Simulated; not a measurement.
Input:

EuO:
```yaml
crystal:
  lattice:
    - [0.00000, 2.48407, 2.48407]
    - [2.48407, 0.00000, 2.48407]
    - [2.48407, 2.48407, 0.00000]
  atoms:
    - { symbol: Eu, position: [0.00000, 0.00000, 0.00000] }
    - { symbol: O, position: [0.50000, 0.50000, 0.50000] }
```

This is the PBEsol-relaxed structure. The run started spin-polarised (starting moments not shown) and ended ferromagnetic.

**Question.** All from PBEsol (plane waves, PAW), unless another level is named. Give the electronic character.

**Answer.** metallic (no gap).

**Question.** Predict the density of states at the Fermi level.

**Answer.** 0.76 states/eV per atom (mean over ±0.08 eV).

**Question.** What about the formation energy from the elements (no fitted shifts)?

**Answer.** -2.90 eV/atom.

Space group Fm-3m (rock salt). The cell was relaxed with PBEsol under the symmetry of its start. Magnetic state: ferromagnetic, chosen from 3 collinear starts compared on coarse meshes (ties went to the first, and starts can fall back to one state), not a proven ground state. Textbook magnetic order: ferromagnetic. Caveat: open 4f shells can settle in a state that is not the lowest. No Hubbard U is applied. The measured gap is 1.12 eV (compiled measured gap; kind and temperature not stated; temperature not stated; sources disagree; as given in Manish Kothakonda, Aaron D. Kaplan, Eric B. Isaacs et al., ACS Materials Au (2022), arXiv:2208.02841), which this level misses. The references are the lowest solids computed at this level, not always the standard phases (solids in place of the gases). Scalar-relativistic: spin–orbit coupling is off unless named, which matters more the heavier the elements.

Potentials: the later of the program's two PAW sets.
